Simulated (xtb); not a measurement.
Input file for xtb: GFN2-xTB on CH4O (SMILES CO), a point of a bond scan (R = 0.770 Å).

```
$ xtb mol.xyz --gfn 2 --sp --chrg 0 --uhf 0
6

C     -0.62975669     0.15473928     0.15036511
O      0.67883928    -0.24765555    -0.22921204
H     -0.79856416     0.05001788     1.22795987
H     -1.32460837    -0.50222009    -0.37088788
H     -0.84623247     1.18809559    -0.14286853
H      1.18955258     0.20400115     0.12799940
```

It printed:

```
[...]
           -------------------------------------------------
          |                Calculation Setup                |
           -------------------------------------------------



           -------------------------------------------------
          |                 G F N 2 - x T B                 |
           -------------------------------------------------

        Reference                      10.1021/acs.jctc.8b01176
      * Hamiltonian:
        H0-scaling (s, p, d)           1.850000    2.230000    2.230000
        zeta-weighting                 0.500000
      * Dispersion:
        s8                             2.700000
        a1                             0.520000
        a2                             5.000000
        s9                             5.000000
      * Repulsion:
        kExp                           1.500000    1.000000
        rExp                           1.000000
      * Coulomb:
        alpha                          2.000000
        third order                    shell-resolved
        anisotropic                    true
        a3                             3.000000
        a5                             4.000000
        cn-shift                       1.200000
        cn-exp                         4.000000
        max-rad                        5.000000


          ...................................................
          :                      SETUP                      :
          :.................................................:
          :  # basis functions                  12          :
          :  # atomic orbitals                  12          :
          :  # shells                            8          :
          :  # electrons                        14          :
          :  max. iterations                   250          :
          :  Hamiltonian                  GFN2-xTB          :
          :  restarted?                      false          :
          :  GBSA solvation                  false          :
          :  PC potential                    false          :
          :  electronic temp.          300.0000000     K    :
          :  accuracy                    1.0000000          :
          :  -> integral cutoff          0.2500000E+02      :
          :  -> integral neglect         0.1000000E-07      :
          :  -> SCF convergence          0.1000000E-05 Eh   :
          :  -> wf. convergence          0.1000000E-03 e    :
          :  Broyden damping             0.4000000          :
          :  net charge                          0          :
          :  unpaired electrons                  0          :
          ...................................................

 iter      E             dE          RMSdq      gap      omega  full diag
   1     -8.3127935 -0.831279E+01  0.451E+00   13.53       0.0  T
   2     -8.3222144 -0.942089E-02  0.253E+00   13.16       1.0  T
   3     -8.3225195 -0.305112E-03  0.752E-01   13.26       1.0  T
   4     -8.3225771 -0.576550E-04  0.120E-01   13.26       1.0  T
   5     -8.3225782 -0.111147E-05  0.305E-02   13.27       1.3  T
   6     -8.3225789 -0.686865E-06  0.783E-03   13.27       5.2  T
   7     -8.3225790 -0.472108E-07  0.192E-03   13.27      21.3  T
   8     -8.3225790 -0.103578E-07  0.393E-04   13.27     103.9  T
   9     -8.3225790 -0.454065E-09  0.611E-05   13.27     668.2  T

   *** convergence criteria satisfied after 9 iterations ***

         #    Occupation            Energy/Eh            Energy/eV
      -------------------------------------------------------------
         1        2.0000           -0.6990870             -19.0231
         2        2.0000           -0.6216878             -16.9170
         3        2.0000           -0.5671674             -15.4334
         4        2.0000           -0.5252069             -14.2916
         5        2.0000           -0.5211689             -14.1817
         6        2.0000           -0.4564470             -12.4206
         7        2.0000           -0.4193495             -11.4111 (HOMO)
         8                          0.0681971               1.8557 (LUMO)
         9                          0.1428941               3.8883
        10                          0.1936933               5.2707
        11                          0.1968104               5.3555
        12                          0.6987508              19.0140
      -------------------------------------------------------------
                  HL-Gap            0.4875465 Eh           13.2668 eV
             Fermi-level           -0.1755762 Eh           -4.7777 eV

 SCC (total)                   0 d,  0 h,  0 min,  0.001 sec
 SCC setup                      ...        0 min,  0.000 sec (  4.971%)
 Dispersion                     ...        0 min,  0.000 sec (  1.833%)
 classical contributions        ...        0 min,  0.000 sec (  1.095%)
 integral evaluation            ...        0 min,  0.000 sec ( 10.534%)
 iterations                     ...        0 min,  0.001 sec ( 58.671%)
 molecular gradient             ...        0 min,  0.000 sec ( 17.652%)
 printout                       ...        0 min,  0.000 sec (  4.816%)

         :::::::::::::::::::::::::::::::::::::::::::::::::::::
         ::                     SUMMARY                     ::
         :::::::::::::::::::::::::::::::::::::::::::::::::::::
         :: total energy              -8.172106817289 Eh    ::
         :: gradient norm              0.550228807808 Eh/a0 ::
         :: HOMO-LUMO gap             13.266816208446 eV    ::
         ::.................................................::
         :: SCC energy                -8.322578956367 Eh    ::
         :: -> isotropic ES            0.023715766884 Eh    ::
         :: -> anisotropic ES          0.002001319298 Eh    ::
         :: -> anisotropic XC         -0.000302024599 Eh    ::
         :: -> dispersion             -0.001145205509 Eh    ::
         :: repulsion energy           0.150472139078 Eh    ::
         :: add. restraining           0.000000000000 Eh    ::
         :: total charge              -0.000000000000 e     ::
         :::::::::::::::::::::::::::::::::::::::::::::::::::::

           -------------------------------------------------
          |                Property Printout                |
           -------------------------------------------------

    * Orbital Energies and Occupations

         #    Occupation            Energy/Eh            Energy/eV
      -------------------------------------------------------------
         1        2.0000           -0.6990870             -19.0231
         2        2.0000           -0.6216878             -16.9170
         3        2.0000           -0.5671674             -15.4334
         4        2.0000           -0.5252069             -14.2916
         5        2.0000           -0.5211689             -14.1817
         6        2.0000           -0.4564470             -12.4206
         7        2.0000           -0.4193495             -11.4111 (HOMO)
         8                          0.0681971               1.8557 (LUMO)
         9                          0.1428941               3.8883
        10                          0.1936933               5.2707
        11                          0.1968104               5.3555
        12                          0.6987508              19.0140
      -------------------------------------------------------------
                  HL-Gap            0.4875465 Eh           13.2668 eV
             Fermi-level           -0.1755762 Eh           -4.7777 eV

     #   Z          covCN         q      C6AA      α(0)
     1   6 C        3.623     0.036    20.413     6.512
     2   8 O        1.658    -0.455    21.952     6.325
     3   1 H        0.924     0.029     2.598     2.521
     4   1 H        0.925     0.058     2.225     2.333
Note: The following floating-point exceptions are signalling: IEEE_DENORMAL
normal termination of xtb
     5   1 H        0.924     0.029     2.598     2.521
     6   1 H        0.811     0.304     0.709     1.322

 Mol. C6AA /au·bohr⁶  :        216.506116
 Mol. C8AA /au·bohr⁸  :       4158.235030
 Mol. α(0) /au        :         21.533353


Wiberg/Mayer (AO) data.
largest (>0.10) Wiberg bond orders for each atom

 ---------------------------------------------------------------------------
     #   Z sym  total        # sym  WBO       # sym  WBO       # sym  WBO
 ---------------------------------------------------------------------------
     1   6 C    3.953 --     2 O    1.004     4 H    0.986     5 H    0.981
                             3 H    0.981
     2   8 O    1.945 --     1 C    1.004     6 H    0.901
     3   1 H    0.999 --     1 C    0.981
     4   1 H    0.997 --     1 C    0.986
     5   1 H    0.999 --     1 C    0.981
     6   1 H    0.908 --     2 O    0.901
 ---------------------------------------------------------------------------

Topologies differ in total number of bonds
Writing topology from bond orders to xtbtopo.mol

molecular dipole:
                 x           y           z       tot (Debye)
 q only:       -0.179       0.354       0.300
   full:       -0.135       0.550       0.461       1.855
molecular quadrupole (traceless):
                xx          xy          yy          xz          yz          zz
 q only:        1.203       0.829      -0.583       0.627      -0.051      -0.620
  q+dip:        0.585       1.558      -0.299       1.274      -0.327      -0.286
   full:        1.212       1.449      -0.585       1.145      -0.157      -0.627


           -------------------------------------------------
          | TOTAL ENERGY               -8.172106817289 Eh   |
          | GRADIENT NORM               0.550228807808 Eh/α |
          | HOMO-LUMO GAP              13.266816208446 eV   |
           -------------------------------------------------

------------------------------------------------------------------------
------------------------------------------------------------------------
 total:
 SCF:
```

The run finished.

Cost: very roughly 0.020 core-seconds.
